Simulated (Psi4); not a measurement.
# A workflow on CS2 (carbon disulfide)

Wanted: a structure relaxation (singlet CS2, HF-3c/MINIX), then a single-point energy (doublet [CS2]+, UHF-3c/MINIX), then a structure relaxation (doublet [CS2]+, UHF-3c/MINIX), then a single-point energy (singlet CS2, HF-3c/MINIX) of CS2. 

Program for the calculation: Psi4 1.11.

**Experimental background.**

Electron diffraction from laser-aligned molecules in a helium-seeded jet, at a rotational temperature near 30 K, gives a C–S distance of $1.53 \pm 0.03$ Å and an S–S distance of $3.11 \pm 0.03$ Å, consistent with the electronic ground state [1]. Twice the first equals the second within the errors, as a linear molecule requires.

Infrared spectroscopy places the antisymmetric stretch of $^{13}\mathrm{CS_2}$, formed in an irradiated ice of $^{13}\mathrm{C}^{18}\mathrm{O}$ and $\mathrm{CS_2}$ at 7 K, at $1468\ \mathrm{cm^{-1}}$ [2]. The heavier carbon alone lowers this mode by roughly $50\ \mathrm{cm^{-1}}$.

Ultraviolet absorption of jet-cooled vapour, quoted from earlier work, gives $392\ \mathrm{cm^{-1}}$ for the symmetric stretch and $426\ \mathrm{cm^{-1}}$ for the bend of the bent excited state $^1B_2(^1\Sigma_u^+)$ [3]. Quantum beats in time-resolved photoelectron imaging give level spacings of $386 \pm 17$ and $424 \pm 17\ \mathrm{cm^{-1}}$ for the same modes [3], in agreement with absorption. An earlier two-photon study put the antisymmetric stretch of this state at $1567\ \mathrm{cm^{-1}}$ [3]. This value needs caution: the same band was not observed in one-photon absorption, and it exceeds the ground-state value although excitation weakens the bonds.

Hard X-ray photoelectron spectroscopy of the gas reaches states with two 1s holes on one atom and an electron promoted to an empty orbital. Relative to the neutral ground state, a peak at about $639.0 \pm 0.7$ eV is essentially C $1s^{-2}(7\sigma_g^*)$, and one at about $5148.0 \pm 0.7$ eV is assigned to S $1s^{-2}(5\pi^*)$, though it may comprise two states [4]. For the sulphur state, relativity raises the energy by far more than the quoted uncertainty.

Sources

[1] "Imaging of Alignment, Deformation and Dissociation of CS2 Molecules using Ultrafast Electron Diffraction" (2014, arXiv:1410.6429)
[2] "Ice origins of OCS and chemistry of CS2-bearing ice mantles" (2024, arXiv:2410.07736)
[3] "Excited-State Dynamics of CS2 Studied by Photoelectron Imaging with a Time Resolution of 22 fs" (2011, doi:10.1002/asia.201100458)
[4] "Cationic double K-hole pre-edge states of CS2 and SF6" (2017, doi:10.1038/s41598-017-13607-6)

This is context; the session makes no direct comparison.

### Step 1. The structure to begin with

The species is CS2 (3 atoms), meant as a singlet with charge 0. SMILES: `S=C=S`. The coordinates come from a PBE0-D4/def2-TZVP relaxation. The run starts from this shape.

Bond lengths: S1–C2 1.548 Å, C2–S3 1.548 Å. Angles: S1–C2–S3 180.0°.

### Step 2. A geometry optimisation at HF-3c/MINIX (density fitting) (run 1)

job.dat

```
memory 1.6 GB

molecule mol {
  0 1
  S      1.357000    -0.156000     0.729100
  C      0.000000     0.000000     0.000000
  S     -1.357000     0.156000    -0.729100
}


e_tot, wfn = opt('hf-3c', return_wfn=True)
```

On the command line:

```
psi4 job.dat job.out -n 1
```

job.out:

```text
[...]
  Running in d2h symmetry.
[...]
  Nuclear repulsion =  109.366273386320316
[...]
  Multiplicity = 1
[...]
  Nalpha       = 19
  Nbeta        = 19
[...]
    Number of basis functions: 33
[...]
   @DF-RHF iter   1:  -828.66864594099980   -5.87981e-01   3.07479e-02 DIIS/ADIIS
[...]
   @DF-RHF iter   7:  -828.78299539566910   -1.70530e-12   5.48162e-09 DIIS
[...]
  @DF-RHF Final Energy:  -828.78299539566910
   => Energetics <=
    Nuclear Repulsion Energy =            108.9003104260963823
    One-Electron Energy =               -1361.5038832825416648
    Two-Electron Energy =                 423.8511431740712396
    Total Energy =                       -828.7829953956691043
[...]
 Multipole Moments:
 ------------------------------------------------------------------------------------
     Multipole            Electronic (a.u.)      Nuclear  (a.u.)        Total (a.u.)
 ------------------------------------------------------------------------------------
 L = 1.  Multiply by 2.5417464519 to convert [e a0] to [Debye]
 Dipole X            :          0.0000000            0.0000000            0.0000000
 Dipole Y            :          0.0000000            0.0000000            0.0000000
 Dipole Z            :          0.0000000            0.0000000            0.0000000
 Magnitude           :                                                    0.0000000
[...]
  -Total Gradient:
     Atom            X                  Y                   Z
    ------   -----------------  -----------------  -----------------
       1       -0.000265615483    -0.000000000000     0.000000000000
       2        0.000000000000     0.000000000000     0.000000000000
       3        0.000265615483     0.000000000000     0.000000000000
[...]
```

On the terminal:

```text
Optimizer: Optimization complete!
```

Wall time 3.6 s (1 thread of Intel Xeon 6975P-C (Granite Rapids), shared host); peak memory 0.23 GiB.

After the run. Bond lengths: S1–C2 1.555 Å, C2–S3 1.555 Å. Angles: S1–C2–S3 180.0°.

### Step 3. The doublet cation: the energy at UHF-3c/MINIX (density fitting) (run 2)

calc.dat

```
memory 1.6 GB

molecule {
  1 2
  S      1.362806    -0.156667     0.732220
  C      0.000000     0.000000     0.000000
  S     -1.362806     0.156667    -0.732220
}

set reference uks

energy("hf-3c")
print_variables()
```

On the command line:

```
psi4 -n 1 calc.dat calc.out
```

calc.out:

```text
[...]
  Running in d2h symmetry.
[...]
  Nuclear repulsion =  108.900323786001195
[...]
  Multiplicity = 2
[...]
  Nalpha       = 19
  Nbeta        = 18
[...]
    Number of basis functions: 33
[...]
   @DF-UKS iter   1:  -828.28459721699721   -2.29446e-01   3.27420e-02 DIIS/ADIIS
[...]
   @DF-UKS iter  12:  -828.44584637853211   -1.54193e-09   2.57803e-07 DIIS
[...]
   @S^2 Observed:                1.001978186E+00
[...]
  @DF-UKS Final Energy:  -828.44584637853211
   => Energetics <=
    Nuclear Repulsion Energy =            108.9003237860011950
    One-Electron Energy =               -1348.5273064365394475
    Two-Electron Energy =                 411.2117020093243696
    Total Energy =                       -828.4458463785321101
  UHF NO Occupations:
  HONO-2 :    2B2u 1.9934368
  HONO-1 :    2B1u 1.8791658
[...]
 Multipole Moments:
 ------------------------------------------------------------------------------------
     Multipole            Electronic (a.u.)      Nuclear  (a.u.)        Total (a.u.)
 ------------------------------------------------------------------------------------
 L = 1.  Multiply by 2.5417464519 to convert [e a0] to [Debye]
 Dipole X            :          0.0000000            0.0000000            0.0000000
 Dipole Y            :          0.0000000            0.0000000            0.0000000
 Dipole Z            :          0.0000000            0.0000000            0.0000000
 Magnitude           :                                                    0.0000000
[...]
```

Wall time 2.8 s (1 thread of Intel Xeon 6975P-C (Granite Rapids), shared host); peak memory 0.2 GiB.

### Step 4. The doublet cation: a structure relaxation at UHF-3c/MINIX (density fitting) (run 3)

cs2.inp

```
memory 1600 MB

molecule geom {
  1 2
  S      2.57533010    -0.29605772     1.38369526
  C      0.00000000     0.00000000     0.00000000
  S     -2.57533010     0.29605772    -1.38369526
  units au
  symmetry c1
}

set {
  reference uks
}

energy_value, wavefunction = opt('hf-3c', return_wfn=True)
```

On the command line:

```
psi4 cs2.inp cs2.out -n 1
```

cs2.out:

```text
[...]
  Running in c1 symmetry.
[...]
  Nuclear repulsion =  108.900323928547294
[...]
  Multiplicity = 2
[...]
  Nalpha       = 19
  Nbeta        = 18
[...]
    Number of basis functions: 33
[...]
   @DF-UKS iter   1:  -828.28459721742661   -2.29446e-01   1.39259e-02 ADIIS/DIIS
[...]
   @DF-UKS iter   9:  -828.44781695793199   -2.61480e-12   2.47316e-09 DIIS
[...]
   @S^2 Observed:                1.049550586E+00
[...]
  @DF-UKS Final Energy:  -828.44781695793199
   => Energetics <=
    Nuclear Repulsion Energy =            106.5780285220747317
    One-Electron Energy =               -1344.1292443642928447
    Two-Electron Energy =                 409.1300561676540610
    Total Energy =                       -828.4478169579319911
  UHF NO Occupations:
  HONO-2 :   17  A 1.9911044
  HONO-1 :   18  A 1.8551595
[...]
  -Total Gradient:
     Atom            X                  Y                   Z
    ------   -----------------  -----------------  -----------------
       1       -0.000052208649    -0.000000000000    -0.000000000000
       2        0.000000000429    -0.000000000000    -0.000000000000
       3        0.000052208227     0.000000000000     0.000000000000
[...]
    Final optimized geometry and variables:
    Molecular point group: c1
    Full point group: D_inf_h
    Geometry (in Bohr), charge = 1, multiplicity = 2:
    S            3.002495021365    -0.000000000000    -0.000000000000
    C           -0.000000001219     0.000000000000     0.000000000000
    S           -3.002495020907    -0.000000000000    -0.000000000000
    Psi4 run time: 0:00:03.07
[...]
```

The script printed:

```text
Optimizer: Optimization complete!
```

Run time: 4.2 s. Hardware: 1 thread of Intel Xeon 6975P-C (Granite Rapids), shared host; peak memory 0.23 GiB.

Steps, from the record of the run:

| step | energy from the first frame kept (eV) | largest force (eV/Å) |
| --- | --- | --- |
| 0 | 0.0000 | 1.6342 |
| 1 | -0.0517 | 0.2893 |
| 2 | -0.0536 | 0.0276 |
| 3 | -0.0536 | 0.0027 |

After the run. Bond lengths: S1–C2 1.589 Å, C2–S3 1.589 Å. Angles: S1–C2–S3 180.0°.

### Step 5. The energy at HF-3c/MINIX (density fitting) (run 4)

run.py

```python
import psi4

psi4.set_memory(1600000000)
psi4.set_num_threads(1)
psi4.core.set_output_file('output.dat', False)

geom = psi4.geometry("""
0 1
S      1.392501    -0.160081     0.748175
C      0.000000     0.000000     0.000000
S     -1.392501     0.160081    -0.748175
units angstrom
""")

E, wfn = psi4.energy("hf-3c", molecule=geom, return_wfn=True)
print(f'hf-3c energy: {E:.10f} Eh')
```

On the command line:

```
python run.py
```

output.dat:

```text
[...]
  Running in d2h symmetry.
[...]
  Nuclear repulsion =  106.578022107424886
[...]
  Multiplicity = 1
[...]
  Nalpha       = 19
  Nbeta        = 19
[...]
    Number of basis functions: 33
[...]
   @DF-RHF iter   1:  -828.64673523024635   -7.16986e-01   3.29307e-02 DIIS/ADIIS
[...]
   @DF-RHF iter   7:  -828.78072784112805   -1.85653e-08   9.46636e-07 DIIS
[...]
  @DF-RHF Final Energy:  -828.78072784112805
   => Energetics <=
    Nuclear Repulsion Energy =            106.5780221074248857
    One-Electron Energy =               -1357.0214978765529850
    Two-Electron Energy =                 421.6894052012182783
    Total Energy =                       -828.7807278411280549
[...]
 Multipole Moments:
 ------------------------------------------------------------------------------------
     Multipole            Electronic (a.u.)      Nuclear  (a.u.)        Total (a.u.)
 ------------------------------------------------------------------------------------
 L = 1.  Multiply by 2.5417464519 to convert [e a0] to [Debye]
 Dipole X            :          0.0000000            0.0000000            0.0000000
 Dipole Y            :          0.0000000            0.0000000            0.0000000
 Dipole Z            :          0.0000000            0.0000000            0.0000000
 Magnitude           :                                                    0.0000000
[...]
```

On the terminal:

```text
hf-3c energy: -828.7807278411 Eh
```

Run time: 2.7 s. Hardware: 1 thread of Intel Xeon 6975P-C (Granite Rapids), shared host; peak memory 0.2 GiB.

### Step 6. Summary of results

| quantity | value |
| --- | --- |
| run 1, HF-3c/MINIX: total energy at the end | -828.78300 Eh |
| run 1, HF-3c/MINIX: dipole moment | 0.00 D |
| run 1, HF-3c/MINIX: HOMO energy | -10.02 eV |
| run 1, HF-3c/MINIX: LUMO energy | 2.10 eV |
| run 1, HF-3c/MINIX: HOMO–LUMO gap | 12.12 eV |
| doublet cation, run 2: total energy | -828.44585 Eh |
| doublet cation, run 2: HOMO energy (highest over α and β) | -17.46 eV |
| doublet cation, run 2: LUMO energy (lowest over α and β) | -8.47 eV |
| doublet cation, run 2: ⟨S²⟩ | 1.002 |
| doublet cation, run 3: total energy at the end | -828.44782 Eh |
| doublet cation, run 3: HOMO energy (highest over α and β) | -17.35 eV |
| doublet cation, run 3: LUMO energy (lowest over α and β) | -8.32 eV |
| doublet cation, run 3: ⟨S²⟩ | 1.050 |
| run 4, HF-3c/MINIX: total energy | -828.78073 Eh |
| run 4, HF-3c/MINIX: HOMO energy | -9.99 eV |
| run 4, HF-3c/MINIX: LUMO energy | 1.91 eV |
| run 4, HF-3c/MINIX: HOMO–LUMO gap | 11.90 eV |
| adiabatic ionisation energy (to the doublet cation, no zero-point term) | 9.121 eV |

**Reading.** The adiabatic ionisation energy (to the doublet cation, no zero-point term) is 9.12 eV (210 kcal/mol). In a minimal basis such a difference can be off by several eV, whatever the method. The optimisation (run 1, HF-3c/MINIX) took 2 steps and changed the energy by -0.003 eV. ⟨S²⟩ (doublet cation, run 2) is 1.00 where a pure doublet has 0.75: the reference is spin-contaminated. ⟨S²⟩ (doublet cation, run 3) is 1.05 where a pure doublet has 0.75: the reference is spin-contaminated. The optimisation (doublet cation, run 3) took 4 steps and changed the energy by -0.054 eV.
